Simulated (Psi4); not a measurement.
**B3LYP/6-31G(d) (Cartesian functions) run of CHCl3 (chloroform)**

Aim: the vertical singlet–triplet gap of CHCl3 (chloroform) at B3LYP/6-31G* (Cartesian functions), from 2 runs. 

The calculation is run with Psi4 1.11.

3 further runs of the same task are left out: 1 that didn't finish, 2 set aside as unsound or not needed.

**The experiment to reproduce.**

NIST CCCBDB quotes, for the gas: dipole moment 1.01 D.

How close the calculation comes is told below.

### Step 1. Starting point

The species is CHCl3 (5 atoms), meant as a singlet with charge 0. As SMILES, `ClC(Cl)Cl`. The coordinates come from a PBE0-D4/def2-TZVP relaxation.

Bond lengths: Cl1–C2 1.759 Å, C2–Cl3 1.759 Å, C2–Cl4 1.759 Å, C2–H5 1.085 Å. Angles: Cl1–C2–Cl3 111.2°, Cl1–C2–Cl4 111.2°, Cl3–C2–Cl4 111.1°, Cl1–C2–H5 107.7°, Cl3–C2–H5 107.7°, Cl4–C2–H5 107.7°.

### Step 2. Energy and forces at B3LYP/6-31G(d) (Cartesian functions)

Input file input.inp:

```
memory 2200 MB

molecule mol {
  0 1
  Cl    -0.671480     0.393200     1.545220
  C      0.050100     0.086910    -0.029470
  Cl     1.233860    -1.211460     0.056410
  Cl    -1.182490    -0.256800    -1.236530
  H      0.570000     0.988150    -0.335650
  units angstrom
  symmetry c1
}

set globals {
  puream false
  e_convergence 1e-09
  d_convergence 1e-08
  scf_type pk
  dft_radial_points 99
  dft_spherical_points 590
}

e_tot, wfn = gradient('b3lyp/6-31G*', return_wfn=True)
oeprop(wfn, 'LOWDIN_CHARGES', 'MAYER_INDICES', 'MULLIKEN_CHARGES')
```

Started as:

```
$ psi4 -i input.inp -o input.out -n 1
```

input.out, shortened:

```text
[...]
  Running in c1 symmetry.
[...]
  Nuclear repulsion =  264.654464523761646
[...]
  Multiplicity = 1
[...]
  Nalpha       = 29
  Nbeta        = 29
[...]
    Number of basis functions: 74
[...]
   @RKS iter   1: -1419.24809742379966    4.37564e-02   3.17800e-03 ADIIS/DIIS
[...]
   @RKS iter   9: -1419.27787639430676   -3.41061e-11   6.15307e-09 DIIS
[...]
    Orbital Energies [Eh]
    ---------------------
    Doubly Occupied:
       1A   -101.573222     2A   -101.573209     3A   -101.573207
       4A    -10.371900     5A     -9.490839     6A     -9.490827
       7A     -9.490813     8A     -7.255414     9A     -7.255383
      10A     -7.255375    11A     -7.244461    12A     -7.244447
      13A     -7.244444    14A     -7.244338    15A     -7.244325
      16A     -7.244320    17A     -0.960302    18A     -0.851139
      19A     -0.851122    20A     -0.659365    21A     -0.520795
      22A     -0.485927    23A     -0.485919    24A     -0.360964
      25A     -0.360963    26A     -0.332676    27A     -0.332669
      28A     -0.329754    29A     -0.313702
[...]
  @RKS Final Energy: -1419.27787639430676
   => Energetics <=
    Nuclear Repulsion Energy =            264.6544645237616464
    One-Electron Energy =               -2484.7230486585795006
    Two-Electron Energy =                 873.7270363091300851
    DFT Exchange-Correlation Energy =     -72.9363285686190608
    Empirical Dispersion Energy =           0.0000000000000000
    VV10 Nonlocal Energy =                  0.0000000000000000
    Total Energy =                      -1419.2778763943065314
[...]
 Multipole Moments:
 ------------------------------------------------------------------------------------
     Multipole            Electronic (a.u.)      Nuclear  (a.u.)        Total (a.u.)
 ------------------------------------------------------------------------------------
 L = 1.  Multiply by 2.5417464519 to convert [e a0] to [Debye]
 Dipole X            :         -0.5515332            0.7874166            0.2358835
 Dipole Y            :         -0.9559850            1.3650882            0.4091031
 Dipole Z            :          0.3248659           -0.4636501           -0.1387843
 Magnitude           :                                                    0.4922067
[...]
  -Total Gradient:
     Atom            X                  Y                   Z
    ------   -----------------  -----------------  -----------------
       1        0.005710123918    -0.003936440407    -0.013577705370
       2       -0.004028010495    -0.006949016077     0.002390744569
       3       -0.011203832880     0.010308593348    -0.000355079465
       4        0.010240031260     0.001835644568     0.011122129115
       5       -0.000720040520    -0.001256300758     0.000418399500
[...]
  Mulliken Charges: (a.u.)
   Center  Symbol    Alpha    Beta     Spin     Total
       1    CL     8.47731  8.47731  0.00000  0.04539
       2     C     3.20553  3.20553  0.00000 -0.41106
       3    CL     8.47734  8.47734  0.00000  0.04532
       4    CL     8.47734  8.47734  0.00000  0.04533
       5     H     0.36249  0.36249  0.00000  0.27503
   Total alpha = 29.00000, Total beta = 29.00000, Total charge =  0.00000
  Lowdin Charges: (a.u.)
   Center  Symbol    Alpha    Beta     Spin     Total
       1    CL     8.48415  8.48415  0.00000  0.03171
[...]
```

It took 7.5 s on 1 thread of Intel Xeon 6975P-C (Granite Rapids), shared host; peak memory 0.75 GiB.

### Step 3. The triplet: the energy at UB3LYP/6-31G(d) (Cartesian functions)

Input file job.in:

```
memory 2200 MB

molecule {
  0 3
  Cl    -0.671480     0.393200     1.545220
  C      0.050100     0.086910    -0.029470
  Cl     1.233860    -1.211460     0.056410
  Cl    -1.182490    -0.256800    -1.236530
  H      0.570000     0.988150    -0.335650
  units angstrom
  symmetry c1
}

set {
  reference            uks
  puream               false
  e_convergence        1e-09
  d_convergence        1e-08
  scf_type             pk
  dft_radial_points    99
  dft_spherical_points 590
  maxiter              100
}

energy('b3lyp/6-31G*')
```

Started as:

```
$ psi4 -i job.in -o job.out -n 1
```

job.out, shortened:

```text
[...]
  Running in c1 symmetry.
[...]
  Nuclear repulsion =  264.654464523761646
[...]
  Multiplicity = 3
[...]
  Nalpha       = 30
  Nbeta        = 28
[...]
    Number of basis functions: 74
[...]
   @UKS iter   1: -1419.01056048927467    2.81293e-01   4.05789e-03 DIIS/ADIIS
[...]
   @UKS iter  16: -1419.05816950505869   -3.56977e-11   8.14316e-09 DIIS
[...]
   @S^2 Observed:                2.004011751E+00
[...]
    Orbital Energies [Eh]
    ---------------------
    Alpha Occupied:
       1A   -101.592581     2A   -101.592579     3A   -101.592545
       4A    -10.303410     5A     -9.507711     6A     -9.507703
       7A     -9.507673     8A     -7.269216     9A     -7.269191
      10A     -7.269169    11A     -7.268932    12A     -7.268928
      13A     -7.268887    14A     -7.259829    15A     -7.259826
      16A     -7.259798    17A     -0.964379    18A     -0.867140
      19A     -0.867124    20A     -0.665243    21A     -0.518171
      22A     -0.491337    23A     -0.491335    24A     -0.386154
      25A     -0.386124    26A     -0.347617    27A     -0.347004
      28A     -0.346990    29A     -0.338135    30A     -0.098181
    Alpha Virtual:
[...]
  @UKS Final Energy: -1419.05816950505869
   => Energetics <=
    Nuclear Repulsion Energy =            264.6544645237616464
    One-Electron Energy =               -2484.1573040950811446
    Two-Electron Energy =                 873.3810401177548783
    DFT Exchange-Correlation Energy =     -72.9363700514943503
    Empirical Dispersion Energy =           0.0000000000000000
    VV10 Nonlocal Energy =                  0.0000000000000000
    Total Energy =                      -1419.0581695050589133
[...]
 Multipole Moments:
 ------------------------------------------------------------------------------------
     Multipole            Electronic (a.u.)      Nuclear  (a.u.)        Total (a.u.)
 ------------------------------------------------------------------------------------
 L = 1.  Multiply by 2.5417464519 to convert [e a0] to [Debye]
 Dipole X            :         -0.5603748            0.7874166            0.2270419
 Dipole Y            :         -0.9714797            1.3650882            0.3936084
 Dipole Z            :          0.3299513           -0.4636501           -0.1336989
 Magnitude           :                                                    0.4736570
[...]
```

Wall time 11 s (1 thread of Intel Xeon 6975P-C (Granite Rapids), shared host); peak memory 0.74 GiB.

### Step 4. Outcome

At B3LYP/6-31G* (Cartesian functions):

```
                                        quantity           value
                           singlet: total energy  -1419.27788 Eh
                          singlet: dipole moment          1.25 D
                            singlet: HOMO energy        -8.54 eV
                            singlet: LUMO energy        -1.01 eV
                          singlet: HOMO–LUMO gap         7.53 eV
               singlet: largest force on an atom      0.784 eV/Å
                           triplet: total energy  -1419.05817 Eh
                          triplet: dipole moment          1.20 D
     triplet: HOMO energy (highest over α and β)        -2.67 eV
                                   triplet: ⟨S²⟩           2.004
vertical energy of the triplet above the singlet        5.979 eV
```

What this shows: At this shape the triplet lies 5.98 eV (577 kJ/mol) above the singlet. The largest force (singlet) is 0.78 eV/Å: the shape isn't a stationary point for this species at this level. At B3LYP/6-31G*: The measured dipole moment is 1.01 D (NIST CCCBDB); the computed value is 0.24 D (24 %) too high.
